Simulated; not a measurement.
**CHOSi (quartet): trial inputs and their diagnosis at a displaced geometry (v2)**

3 inputs are run for CHOSi (quartet) as typed; the log has to tell whether the result can be used and what must change.

The runs use an electronic-structure code, Gaussian basis; the settings change from run to run.

20 further runs of the same task are left out: 10 that didn't finish, 10 set aside as unsound or not needed. Runs told in other sessions of the task aren't counted.

## Step 1: The geometry

The geometry is a PBE0/def2-TZVP stationary point (not a proven minimum) with its atoms shifted at random (size 0.100 Å).

4 atoms, charge 0, spin multiplicity 4.

Atoms are counted from 1 here; the program's logs count them from 0.

Bond lengths: C1–Si2 1.819 Å, C1–H4 1.159 Å, Si2–O3 1.557 Å. Angles: Si2–C1–H4 148.9°, C1–Si2–O3 120.7°.

## Step 2: Try 1

in.yaml reads:

```yaml
crystal:
  periodic: [false, false, false]
  atoms:
    - {symbol: C, position_ang: [0.105909, -0.227536, 1.635871]}
    - {symbol: Si, position_ang: [-0.058965, 0.431905, -0.051592]}
    - {symbol: O, position_ang: [0.017655, -0.515430, -1.285460]}
    - {symbol: H, position_ang: [0.100764, -1.141754, 2.348981]}
basis:
  gaussian: {orbitals: cc-pVDZ}
magnetization: {spin_polarized: false, initial_magnetization: 3}
correlation: {method: sc_nevpt2, electrons: outside_noble_gas, active_space: {window: {electrons: 5, orbitals: 5}, states: [{multiplicity: 4, irrep: E1u, weights: [1]}]}}
scf: {lower_state_search: off}
```

Launch:

```
> dft run in.yaml --threads 1 --pin off --events-out ev --progress --plain --max-ram 2393MiB
```

Output:

```text
Functional definition: HF
  name "HF"
  cite "Fock, Z. Phys. 61, 126 (1930) doi:10.1007/BF01340294"
  parent pbe
  exchange = exact_x
  correlation = 0
these checks for a lower state are left out or cut short: stability, starts, cluster_reference, orbital_swaps, neighbouring_geometries, increment
928 factors; integrals over basis functions are off by at most 1.4e-7 eV
mean field evaluation 1: about -10936.2717 eV, gradient 4.3e1 eV
mean field evaluation 2: about -10936.3146 eV, gradient 4.3e1 eV
mean field evaluation 4: about -10940.0702 eV, gradient 2.0e1 eV
mean field evaluation 8: about -10941.7341 eV, gradient 6.6e-1 eV
mean field evaluation 16: about -10941.7513 eV, gradient 1.5e-6 eV
mean field -10941.75126134 eV, -402.1019422690 hartree, gradient 1.5e-6 eV, S^2 3.750000; 0 other end points of the search recorded, 0 dependent functions left out
reference -10941.75126134 eV, -402.1019422690 hartree; 16, 13 occupied and 35, 38 virtual orbitals, 928 factors
Error: the irrep E1u is not accepted for these orbitals, which take A, or 1 to 1
```

It took 0.9 s on 1 thread of Arm Neoverse N1, shared host.

What is wrong: The run stopped with an error. The symmetry label isn't among those of the (sub)group in which the program labels its orbitals. To mend it, name an irrep that the log lists.

## Step 3: Try 2

in.yaml reads:

```yaml
crystal:
  periodic: [false, false, false]
  atoms:
    - {symbol: C, position_ang: [0.105909, -0.227536, 1.635871]}
    - {symbol: Si, position_ang: [-0.058965, 0.431905, -0.051592]}
    - {symbol: O, position_ang: [0.017655, -0.515430, -1.285460]}
    - {symbol: H, position_ang: [0.100764, -1.141754, 2.348981]}
basis:
  gaussian: {orbitals: 6-31G}
magnetization: {spin_polarized: false, initial_magnetization: 3}
correlation: {method: bccd_t, electrons: outside_noble_gas, diis_vectors: 2}
scf: {max_iter: 3}
output: {forces: true}
```

Launched as before.

Output:

```text
Error: invalid value for `basis.gaussian`: such a run doesn't read scf.max_iter; remove what it names
```

Wall time 0.03 s (1 thread of Arm Neoverse N1, shared host).

**Diagnosis.** The run was refused. The input holds a key that the program doesn't read here. Fix: remove it or spell it as the reference does.

## Step 4: Try 3

in.yaml reads:

```yaml
crystal:
  periodic: [false, false, false]
  atoms:
    - {symbol: C, position_ang: [0.105909, -0.227536, 1.635871]}
    - {symbol: Si, position_ang: [-0.058965, 0.431905, -0.051592]}
    - {symbol: O, position_ang: [0.017655, -0.515430, -1.285460]}
    - {symbol: H, position_ang: [0.100764, -1.141754, 2.348981]}
basis:
  gaussian: {orbitals: "6-31G*"}
magnetization: {spin_polarized: false, initial_magnetization: 3}
correlation: {method: mp2, electrons: all}
frozen_core: true
output: {forces: true}
```

Launched as before.

Output:

```text
Error: YAML parse error: error: line 12 column 1: unknown field `frozen_core`, expected one of crystal, accuracy, basis, kpoints, hamiltonian, magnetization, projection, total_charge, correlation, batch, efield, external_charges, scf, relax, neb, saddle, md, ramp, phonons, dielectric, real_time, elastic, magnetic_configurations, gw, evaluate, workflow, output, checkpoint, execution
  --> <input>:12:1
   |
10 | magnetization: {spin_polarized: false, initial_magnetization: 3}
11 | correlation: {method: mp2, electrons: all}
12 | frozen_core: true
   | ^ unknown field `frozen_core`, expected one of crystal, accuracy, basis, kpoints, hamiltonian, magnetization, projection, total_charge, correlation, batch, efield, external_charges, scf, relax, neb, saddle, md, ramp, phonons, dielectric, real_time, elastic, magnetic_configurations, gw, evaluate, workflow, output, checkpoint, execution
13 | output: {forces: true}
   |
```

Run time: 0.03 s. Hardware: 1 thread of Arm Neoverse N1, shared host.

**Diagnosis.** The run was refused. The input holds a key that the program doesn't read here. To mend it, remove it or spell it as the reference does.

## Step 5: Summary

| try | level | ended | cause | time |
| --- | --- | --- | --- | --- |
| 1 | NEVPT2(5,5)/cc-pVDZ | stopped by an error | the symmetry label isn't among those of the (sub)group in which the program labels its orbitals | 0.9 s |
| 2 | BCCD(T) on ROHF/6-31G | refused | the input holds a key that the program doesn't read here | 0.03 s |
| 3 | MP2 on ROHF/6-31G* | refused | the input holds a key that the program doesn't read here | 0.03 s |

1 stopped by an error, 2 refused.
